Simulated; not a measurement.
Results of Hartree–Fock (plane waves, PAW) for zinc-blende GaAs.

Total energies, extrapolated to zero smearing (they compare only within this program, potentials and cutoff):

| system | energy (eV/atom) |
|---|---|
| zinc-blende GaAs, relaxed | -4281.4463 |
| α-phase Ga | -3744.3392 |
| rhombohedral A7 As | -4816.9740 |

Q: Work out the enthalpy of formation per atom.

A: ΔH_f ≈ ΔE = -4281.4463 − [1 × (-3744.3392) + 1 × (-4816.9740)]/2 = -0.790 eV/atom (0 K, no vibrations). The reference value is -0.37 eV/atom (measured, 298 K, no zero-point or thermal correction, our sources range from -0.384 to -0.368; as tabulated in Zhang et al. (2018), doi:10.1038/s41524-018-0065-z), a difference of -0.420 eV/atom.

The arsenic reference is unlike the real semimetal: Hartree–Fock lacks dispersion, and on relaxation the layers of A7 As drifted far apart (hexagonal c = 22.3 Å), leaving an insulator with a gap of 7.5 eV. The enthalpy above is taken against that structure.

The PAW data were made under PBE.
